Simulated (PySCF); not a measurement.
C2H6O, charge -1, doublet, at the geometry of the source list (a state made from the parent by changing its charge; the spin is typed, not shown lowest) (in this run its highest filled SCF level lies above zero, so its values depend strongly on the basis, on diffuse functions most of all); B3LYP/3-21G (PySCF).

Here is a job for PySCF.
```python
from pyscf import gto, scf, dft

mol = gto.M(
    atom='''
C     1.16640000    0.05490000   -0.08030000
O    -0.03540000    0.25290000   -0.77830000
C    -1.17010000   -0.02840000   -0.00110000
H     1.26910000   -0.98730000    0.24800000
H     1.22750000    0.70680000    0.80050000
H     1.97150000    0.29950000   -0.76960000
H    -1.17600000   -1.07450000    0.33100000
H    -2.03540000    0.15660000   -0.63370000
H    -1.21760000    0.61960000    0.88340000
''',
    basis='3-21g',
    charge=-1,
    spin=1,
    verbose=4,
)

mf = dft.UKS(mol)
mf.xc = 'b3lyp'
mf.kernel()
```

It wrote (shortened):

```
PySCF version 2.14.0

[INPUT] verbose = 4
[INPUT] num. atoms = 9
[INPUT] num. electrons = 27
[INPUT] charge = -1
[INPUT] spin (= nelec alpha-beta = 2S) = 1
[INPUT] symmetry False subgroup None
[INPUT] Mole.unit = angstrom
[INPUT] Symbol           X                Y                Z      unit          X                Y                Z       unit  Magmom
[INPUT]  1 C      1.166400000000   0.054900000000  -0.080300000000 AA    2.204176551693   0.103745964239  -0.151745007803 Bohr   0.0
[INPUT]  2 O     -0.035400000000   0.252900000000  -0.778300000000 AA   -0.066896304810   0.477911736903  -1.470773842749 Bohr   0.0
[INPUT]  3 C     -1.170100000000  -0.028400000000  -0.001100000000 AA   -2.211168538354  -0.053668221938  -0.002078698737 Bohr   0.0
[INPUT]  4 H      1.269100000000  -0.987300000000   0.248000000000 AA    2.398251424686  -1.865726602783   0.468652078892 Bohr   0.0
[INPUT]  5 H      1.227500000000   0.706800000000   0.800500000000 AA    2.319638817904   1.335658424843   1.512725762714 Bohr   0.0
[INPUT]  6 H      1.971500000000   0.299500000000  -0.769600000000 AA    3.725595054580   0.565972974307  -1.454333225465 Bohr   0.0
[INPUT]  7 H     -1.176000000000  -1.074500000000   0.331000000000 AA   -2.222317922489  -2.030510720845   0.625499347231 Bohr   0.0
[INPUT]  8 H     -2.035400000000   0.156600000000  -0.633700000000 AA   -3.846348553940   0.295931111107  -1.197519445137 Bohr   0.0
[INPUT]  9 H     -1.217600000000   0.619600000000   0.883400000000 AA   -2.300930529270   1.170874306781   1.669384058441 Bohr   0.0

nuclear repulsion = 84.1888614678707
number of shells = 27
number of NR pGTOs = 63
number of NR cGTOs = 39
basis = 3-21g
ecp = {}

******** <class 'pyscf.dft.uks.UKS'> ********
method = UKS
initial guess = minao
damping factor = 0
level_shift factor = 0
DIIS = <class 'pyscf.scf.diis.CDIIS'>
diis_start_cycle = 1
diis_space = 8
diis_damp = 0
SCF conv_tol = 1e-09
SCF conv_tol_grad = None
SCF max_cycles = 50
direct_scf = True
direct_scf_tol = 1e-13
number electrons alpha = 14  beta = 13
XC library pyscf.dft.libxc version 7.1.2
    S. Lehtola, C. Steigemann, M. J. T. Oliveira, and M. A. L. Marques,  SoftwareX 7, 1–5 (2018)
XC functionals = b3lyp
    P. J. Stephens, F. J. Devlin, C. F. Chabalowski, and M. J. Frisch,  J. Phys. Chem. 98, 11623 (1994)
radial grids:
    Treutler-Ahlrichs [JCP 102, 346 (1995); DOI:10.1063/1.469408] (M4) radial grids

becke partition: Becke, JCP 88, 2547 (1988); DOI:10.1063/1.454033
pruning grids: <function nwchem_prune>
grids dens level: 3
symmetrized grids: False
atomic radii adjust function: <function treutler_atomic_radii_adjust>
small_rho_cutoff = 0
Set gradient conv threshold to 3.16228e-05
tot grids = 101168
init E= -154.238046106797

cycle= 1 E= -153.852783779992  delta_E= 0.385  |g|= 0.502  |ddm|= 4.02
cycle= 2 E= -153.650656227158  delta_E= 0.202  |g|= 0.885  |ddm|= 5.46
cycle= 3 E= -153.974579856233  delta_E= -0.324  |g|= 0.0706  |ddm|= 2.07
cycle= 4 E= -153.976893554738  delta_E= -0.00231  |g|= 0.0462  |ddm|= 0.322
cycle= 5 E= -153.978045121059  delta_E= -0.00115  |g|= 0.00905  |ddm|= 0.378
cycle= 6 E= -153.978202842027  delta_E= -0.000158  |g|= 0.00169  |ddm|= 0.267
cycle= 7 E= -153.978217901771  delta_E= -1.51e-05  |g|= 0.000372  |ddm|= 0.107
cycle= 8 E= -153.97821848224  delta_E= -5.8e-07  |g|= 0.000164  |ddm|= 0.0211
cycle= 9 E= -153.978218524616  delta_E= -4.24e-08  |g|= 4.84e-05  |ddm|= 0.00475
cycle= 10 E= -153.978218527535  delta_E= -2.92e-09  |g|= 4.58e-05  |ddm|= 0.00122
cycle= 11 E= -153.978218529647  delta_E= -2.11e-09  |g|= 7e-06  |ddm|= 0.000755
cycle= 12 E= -153.978218529815  delta_E= -1.68e-10  |g|= 1.67e-06  |ddm|= 0.000321
Extra cycle  E= -153.978218529822  delta_E= -6.2e-12  |g|= 1.1e-06  |ddm|= 4.57e-05
converged SCF energy = -153.978218529822  <S^2> = 0.75137369  2S+1 = 2.0013732
```
